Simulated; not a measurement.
# AlN₂ (quartet): PBE, r2SCAN, PBE0, B3LYP, wB97M-V, B2PLYP over vertical spin and charge gaps, cc-pVTZ, part 2 of 3

Gaussian basis; cc-pVTZ, all electrons in the functionals, frozen cores in the correlation of double hybrids and RPA.

## Step 15: PBE0, charge 1, triplet

The input, in.yaml:

```yaml
crystal:
  periodic: [false, false, false]
  atoms:
    - {symbol: Al, position_ang: [0.000000, 0.000000, 1.569200]}
    - {symbol: N, position_ang: [0.000000, 0.000000, -0.216000]}
    - {symbol: N, position_ang: [0.000000, 0.000000, -1.353200]}
basis:
  gaussian: {orbitals: cc-pVTZ}
total_charge: 1
magnetization: {spin_polarized: true, initial_magnetization: 2}
hamiltonian: {xc: {name: PBE0}}
output: {forces: true, orbitals: {seedname: orbitals}}
```

On the command line:

```bash
$ dft run in.yaml --threads 2 --pin off --events-out ev --progress --plain --max-ram 24576MiB --backend cuda --devices 0, --max-vram 18GiB
```

Output, shortened:

```text
Functional definition: PBE0
  name "PBE0"
  cite "Adamo & Barone, J. Chem. Phys. 110, 6158 (1999) doi:10.1063/1.478522"
  cite "Perdew, Burke & Ernzerhof, Phys. Rev. Lett. 77, 3865 (1996) doi:10.1103/PhysRevLett.77.3865"
  parent pbe
[...]
641 factors; their error is unknown
[...]
mean field -9561.17865852 eV, -351.3668349010 hartree, gradient 3.5e-5 eV, S^2 2.007643; 2 other end points of the search recorded, 0 dependent functions left out
[...]
reference -9561.17868568 eV, -351.3668358991 hartree; 14, 12 occupied and 80, 82 virtual orbitals, 641 factors
Total energy: -9561.17868568 eV, -351.3668358991 hartree
Atom 0 at     0.000000     0.000000     1.569200 Å, force     0.000000     0.000000     0.761281 eV/Å
Atom 1 at     0.000000     0.000000    -0.216000 Å, force    -0.000000    -0.000000    -2.516872 eV/Å
Atom 2 at     0.000000     0.000000    -1.353200 Å, force     0.000000     0.000000     1.755590 eV/Å
Dipole moment:    -0.000000    -0.000000     0.980873 e Å
```

Run time: 12 s. Hardware: 1 × H100 (card shared with other runs) with 2 threads of AMD EPYC 7R13, shared host; peak host memory 0.79 GiB.

From the report: ⟨S²⟩ of the determinant 2.008 (pure triplet: 2.00).

From charge 0, quartet: +166.4 kcal/mol.

## Step 16: PBE0, charge 1, quintet

in.yaml: that of step 15 with these lines changed.

```diff
@@ -9,3 +9,3 @@
 total_charge: 1
-magnetization: {spin_polarized: true, initial_magnetization: 2}
+magnetization: {spin_polarized: true, initial_magnetization: 4}
 hamiltonian: {xc: {name: PBE0}}
```

Launched as before.

Output, shortened:

```text
Functional definition: PBE0
  name "PBE0"
  cite "Adamo & Barone, J. Chem. Phys. 110, 6158 (1999) doi:10.1063/1.478522"
  cite "Perdew, Burke & Ernzerhof, Phys. Rev. Lett. 77, 3865 (1996) doi:10.1103/PhysRevLett.77.3865"
  parent pbe
[...]
641 factors; their error is unknown
[...]
mean field -9555.35463709 eV, -351.1528060609 hartree, gradient 6.2e-6 eV, S^2 6.018962; 1 other end points of the search recorded, 0 dependent functions left out
[...]
reference -9555.35466480 eV, -351.1528070792 hartree; 15, 11 occupied and 79, 83 virtual orbitals, 641 factors
Total energy: -9555.35466480 eV, -351.1528070792 hartree
Atom 0 at     0.000000     0.000000     1.569200 Å, force     0.000000     0.000000    -1.281721 eV/Å
Atom 1 at     0.000000     0.000000    -0.216000 Å, force    -0.000000    -0.000000     7.859389 eV/Å
Atom 2 at     0.000000     0.000000    -1.353200 Å, force    -0.000000     0.000000    -6.577668 eV/Å
Dipole moment:    -0.000000    -0.000000     0.610800 e Å
```

It took 8 s on 1 × H100 (card shared with other runs) with 2 threads of AMD EPYC 7R13, shared host; peak host memory 0.79 GiB.

From the report: ⟨S²⟩ of the determinant 6.019 (pure quintet: 6.00).

From charge 0, quartet: +300.7 kcal/mol.

## Step 17: B3LYP, charge 0, quartet

The input, in.yaml:

```yaml
crystal:
  periodic: [false, false, false]
  atoms:
    - {symbol: Al, position_ang: [0.000000, 0.000000, 1.569200]}
    - {symbol: N, position_ang: [0.000000, 0.000000, -0.216000]}
    - {symbol: N, position_ang: [0.000000, 0.000000, -1.353200]}
basis:
  gaussian: {orbitals: cc-pVTZ}
magnetization: {spin_polarized: true, initial_magnetization: 3}
hamiltonian: {xc: {name: B3LYP}}
```

Same command.

Output, shortened:

```text
Functional definition: B3LYP
  name "B3LYP"
  cite "Stephens, Devlin, Chabalowski & Frisch, J. Phys. Chem. 98, 11623 (1994) doi:10.1021/j100096a001"
  cite "Becke, Phys. Rev. A 38, 3098 (1988) doi:10.1103/PhysRevA.38.3098"
  cite "Lee, Yang & Parr, Phys. Rev. B 37, 785 (1988) doi:10.1103/PhysRevB.37.785"
  cite "Vosko, Wilk & Nusair, Can. J. Phys. 58, 1200 (1980) doi:10.1139/p80-159"
[...]
635 factors; their error is unknown
[...]
mean field -9575.26435908 eV, -351.8844748488 hartree, gradient 1.7e-5 eV, S^2 3.762518; 1 other end points of the search recorded, 0 dependent functions left out
reference -9575.26453082 eV, -351.8844811604 hartree; 15, 12 occupied and 79, 82 virtual orbitals, 635 factors
Total energy: -9575.26453082 eV, -351.8844811604 hartree
```

Run time: 12 s. Hardware: 1 × H100 (card shared with other runs) with 2 threads of AMD EPYC 7R13, shared host; peak host memory 0.78 GiB.

From the report: ⟨S²⟩ of the determinant 3.763 (pure quartet: 3.75).

## Step 18: B3LYP, charge 0, doublet

in.yaml: that of step 17 with these lines changed.

```diff
@@ -8,3 +8,3 @@
   gaussian: {orbitals: cc-pVTZ}
-magnetization: {spin_polarized: true, initial_magnetization: 3}
+magnetization: {spin_polarized: true, initial_magnetization: 1}
 hamiltonian: {xc: {name: B3LYP}}
```

The command is unchanged.

Output, shortened:

```text
Functional definition: B3LYP
  name "B3LYP"
  cite "Stephens, Devlin, Chabalowski & Frisch, J. Phys. Chem. 98, 11623 (1994) doi:10.1021/j100096a001"
  cite "Becke, Phys. Rev. A 38, 3098 (1988) doi:10.1103/PhysRevA.38.3098"
  cite "Lee, Yang & Parr, Phys. Rev. B 37, 785 (1988) doi:10.1103/PhysRevB.37.785"
  cite "Vosko, Wilk & Nusair, Can. J. Phys. 58, 1200 (1980) doi:10.1139/p80-159"
[...]
635 factors; their error is unknown
[...]
mean field -9577.24415749 eV, -351.9572310987 hartree, gradient 4.6e-5 eV, S^2 0.755436; 2 other end points of the search recorded, 0 dependent functions left out
reference -9577.24432784 eV, -351.9572373589 hartree; 14, 13 occupied and 80, 81 virtual orbitals, 635 factors
Total energy: -9577.24432784 eV, -351.9572373589 hartree
```

It took 8 s on 1 × H100 (card shared with other runs) with 2 threads of AMD EPYC 7R13, shared host; peak host memory 0.77 GiB.

From the report: ⟨S²⟩ of the determinant 0.755 (pure doublet: 0.75).

From charge 0, quartet: -45.7 kcal/mol.

## Step 19: B3LYP, charge 0, sextet

in.yaml: that of step 18 with these lines changed.

```diff
@@ -8,3 +8,3 @@
   gaussian: {orbitals: cc-pVTZ}
-magnetization: {spin_polarized: true, initial_magnetization: 1}
+magnetization: {spin_polarized: true, initial_magnetization: 5}
 hamiltonian: {xc: {name: B3LYP}}
```

Launched as before.

Output, shortened:

```text
Functional definition: B3LYP
  name "B3LYP"
  cite "Stephens, Devlin, Chabalowski & Frisch, J. Phys. Chem. 98, 11623 (1994) doi:10.1021/j100096a001"
  cite "Becke, Phys. Rev. A 38, 3098 (1988) doi:10.1103/PhysRevA.38.3098"
  cite "Lee, Yang & Parr, Phys. Rev. B 37, 785 (1988) doi:10.1103/PhysRevB.37.785"
  cite "Vosko, Wilk & Nusair, Can. J. Phys. 58, 1200 (1980) doi:10.1139/p80-159"
[...]
635 factors; their error is unknown
[...]
mean field -9567.63130659 eV, -351.6039653436 hartree, gradient 1.8e-6 eV, S^2 8.758043; 8 other end points of the search recorded, 0 dependent functions left out
reference -9567.63148450 eV, -351.6039718819 hartree; 16, 11 occupied and 78, 83 virtual orbitals, 635 factors
Total energy: -9567.63148450 eV, -351.6039718819 hartree
```

It took 10 s on 1 × H100 (card shared with other runs) with 2 threads of AMD EPYC 7R13, shared host; peak host memory 0.78 GiB.

From the report: ⟨S²⟩ of the determinant 8.758 (pure sextet: 8.75).

From charge 0, quartet: +176.0 kcal/mol.

## Step 20: B3LYP, charge 1, triplet

in.yaml: that of step 19 with these lines changed.

```diff
@@ -8,3 +8,4 @@
   gaussian: {orbitals: cc-pVTZ}
-magnetization: {spin_polarized: true, initial_magnetization: 5}
+total_charge: 1
+magnetization: {spin_polarized: true, initial_magnetization: 2}
 hamiltonian: {xc: {name: B3LYP}}
```

Same command.

Output, shortened:

```text
Functional definition: B3LYP
  name "B3LYP"
  cite "Stephens, Devlin, Chabalowski & Frisch, J. Phys. Chem. 98, 11623 (1994) doi:10.1021/j100096a001"
  cite "Becke, Phys. Rev. A 38, 3098 (1988) doi:10.1103/PhysRevA.38.3098"
  cite "Lee, Yang & Parr, Phys. Rev. B 37, 785 (1988) doi:10.1103/PhysRevB.37.785"
  cite "Vosko, Wilk & Nusair, Can. J. Phys. 58, 1200 (1980) doi:10.1139/p80-159"
[...]
635 factors; their error is unknown
[...]
mean field -9568.14921114 eV, -351.6229979849 hartree, gradient 3.4e-5 eV, S^2 2.005753; 4 other end points of the search recorded, 0 dependent functions left out
reference -9568.14939522 eV, -351.6230047497 hartree; 14, 12 occupied and 80, 82 virtual orbitals, 635 factors
Total energy: -9568.14939522 eV, -351.6230047497 hartree
```

Wall time 12 s (1 × H100 (card shared with other runs) with 2 threads of AMD EPYC 7R13, shared host); peak host memory 0.78 GiB.

From the report: ⟨S²⟩ of the determinant 2.006 (pure triplet: 2.00).

From charge 0, quartet: +164.1 kcal/mol.

## Step 21: B3LYP, charge 1, quintet

in.yaml: that of step 20 with these lines changed.

```diff
@@ -9,3 +9,3 @@
 total_charge: 1
-magnetization: {spin_polarized: true, initial_magnetization: 2}
+magnetization: {spin_polarized: true, initial_magnetization: 4}
 hamiltonian: {xc: {name: B3LYP}}
```

Same command.

Output, shortened:

```text
Functional definition: B3LYP
  name "B3LYP"
  cite "Stephens, Devlin, Chabalowski & Frisch, J. Phys. Chem. 98, 11623 (1994) doi:10.1021/j100096a001"
  cite "Becke, Phys. Rev. A 38, 3098 (1988) doi:10.1103/PhysRevA.38.3098"
  cite "Lee, Yang & Parr, Phys. Rev. B 37, 785 (1988) doi:10.1103/PhysRevB.37.785"
  cite "Vosko, Wilk & Nusair, Can. J. Phys. 58, 1200 (1980) doi:10.1139/p80-159"
[...]
635 factors; their error is unknown
[...]
mean field -9562.13819629 eV, -351.4020972637 hartree, gradient 8.7e-6 eV, S^2 6.013228; 1 other end points of the search recorded, 0 dependent functions left out
reference -9562.13838121 eV, -351.4021040594 hartree; 15, 11 occupied and 79, 83 virtual orbitals, 635 factors
Total energy: -9562.13838121 eV, -351.4021040594 hartree
```

Wall time 9 s (1 × H100 (card shared with other runs) with 2 threads of AMD EPYC 7R13, shared host); peak host memory 0.79 GiB.

From the report: ⟨S²⟩ of the determinant 6.013 (pure quintet: 6.00).

From charge 0, quartet: +302.7 kcal/mol.

## Step 22: wB97M-V, charge 0, quartet

in.yaml: that of step 21 with these lines changed.

```diff
@@ -8,4 +8,4 @@
   gaussian: {orbitals: cc-pVTZ}
-total_charge: 1
-magnetization: {spin_polarized: true, initial_magnetization: 4}
-hamiltonian: {xc: {name: B3LYP}}
+magnetization: {spin_polarized: true, initial_magnetization: 3}
+hamiltonian: {xc: {name: wB97M-V}}
+output: {orbitals: {seedname: orbitals}}
```

The command is unchanged.

Output, shortened:

```text
Functional definition: wB97M-V
  name "wB97M-V"
  cite "Mardirossian & Head-Gordon, J. Chem. Phys. 144, 214110 (2016) doi:10.1063/1.4952647"
  cite "Becke, J. Chem. Phys. 107, 8554 (1997) doi:10.1063/1.475007"
  cite "Vydrov & Van Voorhis, J. Chem. Phys. 133, 244103 (2010) doi:10.1063/1.3521275"
  # Of w^i u^j: cxij and so on, Table III.
[...]
  gx(w, u) = 1 - cx + cx01*u + cx10*w
[...]
      + integral(e_c_pw_mod_opposite_spin*gos(b97_w_opposite, b97_u_opposite)) + vv10(b, c)
623 factors; their error is unknown
117 factors; integrals over basis functions are off by at most 9.9e-5 eV
[...]
mean field -9573.28869858 eV, -351.8118706646 hartree, gradient 5.0e-5 eV, S^2 3.768720; 1 other end points of the search recorded, 0 dependent functions left out
reference -9573.28873011 eV, -351.8118718233 hartree; 15, 12 occupied and 79, 82 virtual orbitals, 623 factors
Total energy: -9573.28873011 eV, -351.8118718233 hartree
```

Run time: 11 s. Hardware: 1 × H100 (card shared with other runs) with 2 threads of AMD EPYC 7R13, shared host; peak host memory 0.85 GiB.

From the report: ⟨S²⟩ of the determinant 3.769 (pure quartet: 3.75).

## Step 23: wB97M-V, charge 0, doublet

in.yaml: that of step 22 with these lines changed.

```diff
@@ -8,3 +8,3 @@
   gaussian: {orbitals: cc-pVTZ}
-magnetization: {spin_polarized: true, initial_magnetization: 3}
+magnetization: {spin_polarized: true, initial_magnetization: 1}
 hamiltonian: {xc: {name: wB97M-V}}
```

The command is unchanged.

Output, shortened:

```text
Functional definition: wB97M-V
  name "wB97M-V"
  cite "Mardirossian & Head-Gordon, J. Chem. Phys. 144, 214110 (2016) doi:10.1063/1.4952647"
  cite "Becke, J. Chem. Phys. 107, 8554 (1997) doi:10.1063/1.475007"
  cite "Vydrov & Van Voorhis, J. Chem. Phys. 133, 244103 (2010) doi:10.1063/1.3521275"
  # Of w^i u^j: cxij and so on, Table III.
[...]
  gx(w, u) = 1 - cx + cx01*u + cx10*w
[...]
      + integral(e_c_pw_mod_opposite_spin*gos(b97_w_opposite, b97_u_opposite)) + vv10(b, c)
623 factors; their error is unknown
117 factors; integrals over basis functions are off by at most 9.9e-5 eV
[...]
mean field -9575.58472916 eV, -351.8962482322 hartree, gradient 3.6e-5 eV, S^2 0.755250; 0 other end points of the search recorded, 0 dependent functions left out
reference -9575.58476158 eV, -351.8962494237 hartree; 14, 13 occupied and 80, 81 virtual orbitals, 623 factors
Total energy: -9575.58476158 eV, -351.8962494237 hartree
```

Wall time 11 s (1 × H100 (card shared with other runs) with 2 threads of AMD EPYC 7R13, shared host); peak host memory 0.85 GiB.

From the report: ⟨S²⟩ of the determinant 0.755 (pure doublet: 0.75).

From charge 0, quartet: -52.9 kcal/mol.

## Step 24: wB97M-V, charge 0, sextet

in.yaml: that of step 23 with these lines changed.

```diff
@@ -8,4 +8,4 @@
   gaussian: {orbitals: cc-pVTZ}
-magnetization: {spin_polarized: true, initial_magnetization: 1}
+magnetization: {spin_polarized: true, initial_magnetization: 5}
 hamiltonian: {xc: {name: wB97M-V}}
-output: {orbitals: {seedname: orbitals}}
+output: {forces: true, orbitals: {seedname: orbitals}}
```

Launched as before.

Output:

```text
Functional definition: wB97M-V
  name "wB97M-V"
  cite "Mardirossian & Head-Gordon, J. Chem. Phys. 144, 214110 (2016) doi:10.1063/1.4952647"
  cite "Becke, J. Chem. Phys. 107, 8554 (1997) doi:10.1063/1.475007"
  cite "Vydrov & Van Voorhis, J. Chem. Phys. 133, 244103 (2010) doi:10.1063/1.3521275"
  # Of w^i u^j: cxij and so on, Table III.
  parameter omega = 0.3/bohr
  parameter cx = 0.15
  parameter cx01 = 1.007
  parameter cx10 = 0.259
  parameter css00 = 0.443
  parameter css04 = -1.437
  parameter css10 = -4.535
  parameter css20 = -3.390
  parameter css43 = 4.278
  parameter cos00 = 1.000
  parameter cos10 = 1.358
  parameter cos20 = 2.924
  parameter cos21 = -8.812
  parameter cos60 = -1.390
  parameter cos61 = 9.142
  parameter b = 6.0
  parameter c = 0.01
  gx(w, u) = 1 - cx + cx01*u + cx10*w
  gss(w, u) = css00 + css04*u^4 + css10*w + css20*w^2 + css43*w^4*u^3
  gos(w, u) = cos00 + cos10*w + (cos20 + cos21*u)*w^2 + (cos60 + cos61*u)*w^6
  exchange = spin_sum(e_x_unif_sr(omega)*gx(b97_w, b97_u_x)) + cx*exact_x_sr(omega) + exact_x_lr(omega)
  correlation = spin_sum(e_c_pw_mod_same_spin*gss(b97_w, b97_u_same))
      + integral(e_c_pw_mod_opposite_spin*gos(b97_w_opposite, b97_u_opposite)) + vv10(b, c)
623 factors; their error is unknown
117 factors; integrals over basis functions are off by at most 9.9e-5 eV
mean field evaluation 1: about -9562.0766 eV, gradient 2.6e1 eV
mean field evaluation 2: about -9562.2028 eV, gradient 2.8e1 eV
mean field evaluation 4: about -9565.1972 eV, gradient 1.9e0 eV
mean field evaluation 8: about -9565.2328 eV, gradient 7.2e-2 eV
mean field evaluation 16: about -9565.2405 eV, gradient 2.5e-4 eV
mean field evaluation 32: about -9565.5572 eV, gradient 1.1e-1 eV
mean field evaluation 64: about -9565.2743 eV, gradient 7.8e-2 eV
mean field -9565.55729480 eV, -351.5277468163 hartree, gradient 1.6e-6 eV, S^2 8.758367; 5 other end points of the search recorded, 0 dependent functions left out
the calculation of the forces begins
reference -9565.55732671 eV, -351.5277479889 hartree; 16, 11 occupied and 78, 83 virtual orbitals, 623 factors
Total energy: -9565.55732671 eV, -351.5277479889 hartree
Atom 0 at     0.000000     0.000000     1.569200 Å, force     0.000000     0.000000     1.309409 eV/Å
Atom 1 at     0.000000     0.000000    -0.216000 Å, force     0.000000    -0.000000    17.583512 eV/Å
Atom 2 at     0.000000     0.000000    -1.353200 Å, force    -0.000000     0.000000   -18.892921 eV/Å
Dipole moment:    -0.000000    -0.000000     0.291697 e Å
```

Run time: 37 s. Hardware: 1 × H100 (card shared with other runs) with 2 threads of AMD EPYC 7R13, shared host; peak host memory 0.85 GiB.

From the report: ⟨S²⟩ of the determinant 8.758 (pure sextet: 8.75).

From charge 0, quartet: +178.3 kcal/mol.

## Step 25: wB97M-V, charge 1, triplet

in.yaml: that of step 24 with these lines changed.

```diff
@@ -8,3 +8,4 @@
   gaussian: {orbitals: cc-pVTZ}
-magnetization: {spin_polarized: true, initial_magnetization: 5}
+total_charge: 1
+magnetization: {spin_polarized: true, initial_magnetization: 2}
 hamiltonian: {xc: {name: wB97M-V}}
```

Same command.

Output:

```text
Functional definition: wB97M-V
  name "wB97M-V"
  cite "Mardirossian & Head-Gordon, J. Chem. Phys. 144, 214110 (2016) doi:10.1063/1.4952647"
  cite "Becke, J. Chem. Phys. 107, 8554 (1997) doi:10.1063/1.475007"
  cite "Vydrov & Van Voorhis, J. Chem. Phys. 133, 244103 (2010) doi:10.1063/1.3521275"
  # Of w^i u^j: cxij and so on, Table III.
  parameter omega = 0.3/bohr
  parameter cx = 0.15
  parameter cx01 = 1.007
  parameter cx10 = 0.259
  parameter css00 = 0.443
  parameter css04 = -1.437
  parameter css10 = -4.535
  parameter css20 = -3.390
  parameter css43 = 4.278
  parameter cos00 = 1.000
  parameter cos10 = 1.358
  parameter cos20 = 2.924
  parameter cos21 = -8.812
  parameter cos60 = -1.390
  parameter cos61 = 9.142
  parameter b = 6.0
  parameter c = 0.01
  gx(w, u) = 1 - cx + cx01*u + cx10*w
  gss(w, u) = css00 + css04*u^4 + css10*w + css20*w^2 + css43*w^4*u^3
  gos(w, u) = cos00 + cos10*w + (cos20 + cos21*u)*w^2 + (cos60 + cos61*u)*w^6
  exchange = spin_sum(e_x_unif_sr(omega)*gx(b97_w, b97_u_x)) + cx*exact_x_sr(omega) + exact_x_lr(omega)
  correlation = spin_sum(e_c_pw_mod_same_spin*gss(b97_w, b97_u_same))
      + integral(e_c_pw_mod_opposite_spin*gos(b97_w_opposite, b97_u_opposite)) + vv10(b, c)
623 factors; their error is unknown
117 factors; integrals over basis functions are off by at most 9.9e-5 eV
mean field evaluation 1: about -9537.5832 eV, gradient 6.3e1 eV
mean field evaluation 2: about -9319.9192 eV, gradient 1.6e2 eV
mean field evaluation 4: about -9553.6749 eV, gradient 4.8e1 eV
mean field evaluation 8: about -9566.4327 eV, gradient 5.8e-1 eV
mean field evaluation 16: about -9566.4422 eV, gradient 3.2e-3 eV
mean field evaluation 32: about -9562.1436 eV, gradient 3.8e-4 eV
mean field -9566.44223196 eV, -351.5602676570 hartree, gradient 6.8e-5 eV, S^2 2.008117; 2 other end points of the search recorded, 0 dependent functions left out
the calculation of the forces begins
reference -9566.44226699 eV, -351.5602689446 hartree; 14, 12 occupied and 80, 82 virtual orbitals, 623 factors
Total energy: -9566.44226699 eV, -351.5602689446 hartree
Atom 0 at     0.000000     0.000000     1.569200 Å, force     0.000000    -0.000000     0.597931 eV/Å
Atom 1 at     0.000000     0.000000    -0.216000 Å, force    -0.000000    -0.000000    -2.114822 eV/Å
Atom 2 at     0.000000     0.000000    -1.353200 Å, force     0.000000     0.000000     1.516891 eV/Å
Dipole moment:    -0.000000    -0.000000     1.045224 e Å
```

Wall time 25 s (1 × H100 (card shared with other runs) with 2 threads of AMD EPYC 7R13, shared host); peak host memory 0.84 GiB.

From the report: ⟨S²⟩ of the determinant 2.008 (pure triplet: 2.00).

From charge 0, quartet: +157.9 kcal/mol.

## Step 26: wB97M-V, charge 1, quintet

in.yaml: that of step 25 with these lines changed.

```diff
@@ -9,3 +9,3 @@
 total_charge: 1
-magnetization: {spin_polarized: true, initial_magnetization: 2}
+magnetization: {spin_polarized: true, initial_magnetization: 4}
 hamiltonian: {xc: {name: wB97M-V}}
```

Same command.

Output:

```text
Functional definition: wB97M-V
  name "wB97M-V"
  cite "Mardirossian & Head-Gordon, J. Chem. Phys. 144, 214110 (2016) doi:10.1063/1.4952647"
  cite "Becke, J. Chem. Phys. 107, 8554 (1997) doi:10.1063/1.475007"
  cite "Vydrov & Van Voorhis, J. Chem. Phys. 133, 244103 (2010) doi:10.1063/1.3521275"
  # Of w^i u^j: cxij and so on, Table III.
  parameter omega = 0.3/bohr
  parameter cx = 0.15
  parameter cx01 = 1.007
  parameter cx10 = 0.259
  parameter css00 = 0.443
  parameter css04 = -1.437
  parameter css10 = -4.535
  parameter css20 = -3.390
  parameter css43 = 4.278
  parameter cos00 = 1.000
  parameter cos10 = 1.358
  parameter cos20 = 2.924
  parameter cos21 = -8.812
  parameter cos60 = -1.390
  parameter cos61 = 9.142
  parameter b = 6.0
  parameter c = 0.01
  gx(w, u) = 1 - cx + cx01*u + cx10*w
  gss(w, u) = css00 + css04*u^4 + css10*w + css20*w^2 + css43*w^4*u^3
  gos(w, u) = cos00 + cos10*w + (cos20 + cos21*u)*w^2 + (cos60 + cos61*u)*w^6
  exchange = spin_sum(e_x_unif_sr(omega)*gx(b97_w, b97_u_x)) + cx*exact_x_sr(omega) + exact_x_lr(omega)
  correlation = spin_sum(e_c_pw_mod_same_spin*gss(b97_w, b97_u_same))
      + integral(e_c_pw_mod_opposite_spin*gos(b97_w_opposite, b97_u_opposite)) + vv10(b, c)
623 factors; their error is unknown
117 factors; integrals over basis functions are off by at most 9.9e-5 eV
mean field evaluation 1: about -9548.7585 eV, gradient 5.0e1 eV
mean field evaluation 2: about -9536.5922 eV, gradient 6.7e1 eV
mean field evaluation 4: about -9560.2282 eV, gradient 1.6e0 eV
mean field evaluation 8: about -9560.2655 eV, gradient 9.0e-2 eV
mean field evaluation 16: about -9560.2656 eV, gradient 6.2e-5 eV
mean field -9560.26562532 eV, -351.3332815499 hartree, gradient 5.4e-6 eV, S^2 6.018459; 1 other end points of the search recorded, 0 dependent functions left out
the calculation of the forces begins
reference -9560.26565978 eV, -351.3332828161 hartree; 15, 11 occupied and 79, 83 virtual orbitals, 623 factors
Total energy: -9560.26565978 eV, -351.3332828161 hartree
Atom 0 at     0.000000     0.000000     1.569200 Å, force    -0.000000     0.000000    -1.442238 eV/Å
Atom 1 at     0.000000     0.000000    -0.216000 Å, force     0.000000    -0.000000     8.834520 eV/Å
Atom 2 at     0.000000     0.000000    -1.353200 Å, force     0.000000     0.000000    -7.392282 eV/Å
Dipole moment:    -0.000000    -0.000000     0.700501 e Å
```

Wall time 18 s (1 × H100 (card shared with other runs) with 2 threads of AMD EPYC 7R13, shared host); peak host memory 0.84 GiB.

From the report: ⟨S²⟩ of the determinant 6.018 (pure quintet: 6.00).

From charge 0, quartet: +300.3 kcal/mol.

(Part 2 of 3 ends here.)
